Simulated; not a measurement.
Property card for LiTaO₃

LiTaO₃:
```yaml
crystal:
  lattice:
    - [2.56994, 1.48375, 4.59038]
    - [-2.56994, 1.48375, 4.59038]
    - [0.00000, -2.96751, 4.59038]
  atoms:
    - { symbol: Li, position: [0.70523, 0.70523, 0.70523] }
    - { symbol: Li, position: [0.20523, 0.20523, 0.20523] }
    - { symbol: Ta, position: [0.98836, 0.98836, 0.98836] }
    - { symbol: Ta, position: [0.48836, 0.48836, 0.48836] }
    - { symbol: O, position: [0.62304, 0.87046, 0.26262] }
    - { symbol: O, position: [0.87046, 0.26262, 0.62304] }
    - { symbol: O, position: [0.26262, 0.62304, 0.87046] }
    - { symbol: O, position: [0.76262, 0.37046, 0.12304] }
    - { symbol: O, position: [0.37046, 0.12304, 0.76262] }
    - { symbol: O, position: [0.12304, 0.76262, 0.37046] }
```

Space group R3c (No. 161); conventional cell a = b = 5.140 Å, c = 13.771 Å, α = β = 90.00°, γ = 120.00°.

Method: DFT-PBEsol with PAW potentials. The cell and atoms are relaxed at this level. Other levels are named where they apply.

Cell and energy:

| Quantity | Result |
|---|---|
| Volume per atom | 10.50 Å³ |
| Density | 7.46 g/cm³ |
| Formation energy from the elements (no fitted shifts) | -2.72 eV/atom |

Electronic structure:

| Item | Result |
|---|---|
| Band gap | 3.79 eV (smallest direct gap 3.82 eV) |
| Valence-band maximum | off the standard path, at k = (0.135, 0.167, 0.177) in fractions of the reciprocal vectors |
| Conduction-band minimum | at Γ |
| Electron effective mass, band 1 of 2 at the edge | 2.4 along x, 0.58 along z (mₑ) |
| Electron effective mass, band 2 of 2 at the edge | 1.1 along x, 0.58 along z (mₑ) |
| HSE06 gap on the PBEsol cell | 5.37 eV |
| Gap with spin–orbit coupling | 3.67 eV |

Mechanics:

| Property | Result |
|---|---|
| Bulk modulus (Birch–Murnaghan fit) | 121 GPa |
| Pressure derivative B′ | 5.3 |
| Elastic constants (relaxed ions, GPa) | C11 = 231, C12 = 51.0, C13 = 82.4, C14 = -9.2, C33 = 271, C44 = 92.4 |
| Mechanical stability | stable (all eigenvalues of C positive) |
| Hill bulk and shear moduli | 128 and 88.7 GPa |
| Young's modulus | 216 GPa |
| Poisson's ratio | 0.22 |
| Debye temperature from the elastic constants | 519 K |
| Piezoelectric stress constants (proper, relaxed ions, C/m²) | e15 = e24 = -2.79, e16 = e21 = 2.07, e22 = -2.07, e31 = e32 = 0.12, e33 = -1.57 |

Dielectric response:

| Item | Value |
|---|---|
| Electronic dielectric constant ε∞ (DFPT) | 5.06 (xx = yy), 5.17 (zz) |
| Born charges (a third of the trace) | Li +1.12, Ta +7.29, O -2.80 e |
| Largest static χ(2) component | 35 pm/V |

Charges:

| Item | Value |
|---|---|
| Bader charges | Li +0.90, Ta +2.90, O -1.26 e |

Measured values beside these (the calculation is for a static lattice, so differences also hold thermal and zero-point effects unless the basis says static lattice):

| quantity | measured | PBEsol | basis and source |
|---|---|---|---|
| gap (eV) | 3.93 | 3.79 (3.67 with spin–orbit coupling); HSE06 5.37 | experimental column, as cited; temperature not stated; as given in arXiv:1204.4024 |
| ΔH_f (eV/atom) | -2.94 | -2.72 | room temperature; 298 K; as given in Amanda Wang, Ryan Kingsbury, Matthew McDermott et al., Scientific Reports (2021), doi:10.1038/s41598-021-94550-5 |

The cell was relaxed with PBEsol under the symmetry of its start. The run is not spin-polarised. Signs of piezoelectric constants follow the polarity of the cell as given. The references are the lowest solids computed at this level, not always the standard phases (solids in place of the gases). Scalar-relativistic: spin–orbit coupling is off unless named, which matters more the heavier the elements.

Potentials: the later of the program's two PAW sets.
